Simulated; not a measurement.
A comparison from first-principles data. A quarter-wave layer cancels reflection when its index is the square root of the substrate's.

The yardstick is InP. The reference is the substrate, in air, at normal incidence and 1310 nm. Its own row shows the bare surface.

Where the numbers come from: ε∞: PBEsol, linear response, mean over directions (which differ by under 30 %); gap: HSE06, on its own or a semilocal cell. Cells of the HSE06 gaps: the PBEsol cell for SrClF (P4/nmm, tP6), CaF2, GaAl3N4 (P-43m, cP8); its own cell for InP, CdF2, BaF2, SrCl2.

Runs started from generated or typed cells of the structure named: CaF2; InP. Not checked to be the ambient phase: SrClF (P4/nmm, tP6). No claim is made that these are known or stable phases: GaAl3N4 (P-43m, cP8). Spin–orbit coupling is left out unless named; it moves the gap of SrClF (P4/nmm, tP6), InP, CdF2, BaF2, GaAl3N4 (P-43m, cP8), SrCl2 by under 0.05 eV.

Model: n = √ε∞; thickness = λ/4n; R = ((n_s − n²)/(n_s + n²))², n_s the substrate's index.

```
crystal                         ε∞  E_g (eV)  measured ε∞           n  quarter wave (nm)  reflectance (%)
----------------------------  ----  --------  -----------  ----------  -----------------  ---------------
SrClF (P4/nmm, tP6)           2.99      7.31            –       1.729                189             0.42
CaF2 (fluorite)               2.32      9.52            –       1.523                215              3.6
InP (zinc blende), reference  11.6      1.38         9.60       3.406                 96               30
CdF2 (fluorite)               2.91      5.14         2.40  (withheld)         (withheld)       (withheld)
BaF2 (fluorite)               2.42      8.74            –       1.556                210              2.9
GaAl3N4 (P-43m, cP8)          4.93      4.62            –  (withheld)         (withheld)       (withheld)
SrCl2 (fluorite)              3.02      6.57            –  (withheld)         (withheld)       (withheld)
```

Task: Fill in the missing entries.

Result: 
- CdF2: n = √2.91 = 1.706; quarter wave: 1310/(4 × 1.706) = 192 nm; R = 100 × ((3.406 − 1.706²)/(3.406 + 1.706²))² = 0.62 %.
- GaAl3N4 (P-43m, cP8): n = √4.93 = 2.220; quarter wave: 1310/(4 × 2.220) = 148 nm; R = 100 × ((3.406 − 2.220²)/(3.406 + 2.220²))² = 3.3 %.
- SrCl2: n = √3.02 = 1.738; quarter wave: 1310/(4 × 1.738) = 188 nm; R = 100 × ((3.406 − 1.738²)/(3.406 + 1.738²))² = 0.36 %.

Ranking by reflectance, lowest first: SrCl2 (0.36 ± 1.3) ≈ SrClF (P4/nmm, tP6) (0.42 ± 1.4) ≈ CdF2 (0.62 ± 1.6) ≈ BaF2 (2.9 ± 3.5) ≈ GaAl3N4 (P-43m, cP8) (3.3 ± 3.7) ≈ CaF2 (3.6 ± 3.8). The ± follows from allowances picked for this note (ε∞ 21 %, the root-mean-square miss of the measured rows, 0.075 % on the figure itself), carried to first order and added in quadrature, each row's own inputs moving alone; ≈ joins neighbours closer than their two ± added in quadrature.

The ideal index is √3.406 = 1.85.

ε∞, computed minus measured: InP +21 %, CdF2 +21 %.

ε∞ is the long-wavelength electronic value; dispersion raises indices towards the gap. Anisotropic crystals enter by their mean, and deposited films are often less dense. Where several phases of a formula are at hand, those over 0.1 eV/atom above the lowest were not drawn (by r²SCAN where it compared them, else by the largest value; a layered or molecular lowest phase counts only with a dispersion term); other phases could lie lower still. Crystals of Pb, Bi, Tl or Hg, those whose gap spin–orbit coupling moves by over 0.3 eV, and those of Te, I or Sb with no such test at hand were not drawn. Rows are a sample, mostly of low-index crystals, kept where two or more cut the reflection markedly; agreement with measurement did not enter. Limits of the draw: gap over 0.6 eV, ε∞ under 5.5 but for familiar substrates; for ε, a gap over 0.5 eV at its level, values under 300, no layered crystals; no unfamiliar magnets, and cubic perovskites only if shown or known to be stable. As a rule kept out of such tables: 4f compounds, open-shell compounds run without a Hubbard term, cells found unstable in the tests at hand, cells close to a higher symmetry, and runs set to a pressure or over 12 % in volume from the crystal's fullest run. A dash marks a value that is not given here.

A measured value of the kinds listed is shown where the reference table holds a checked lead value of that kind for the structure, not marked there as doubtful, approximate or recalled, whatever its agreement with ours; values from the Materials Project, the COD, web pages and sources after 2024 are not used, and direct gaps only where our runs find the gap direct. Measured values: InP ε∞ (room temperature; 300 K), CdF2 ε∞ (room temperature; 300 K), as given in arXiv:1907.03971. Differences from them hold thermal and zero-point effects unless the basis says static lattice.
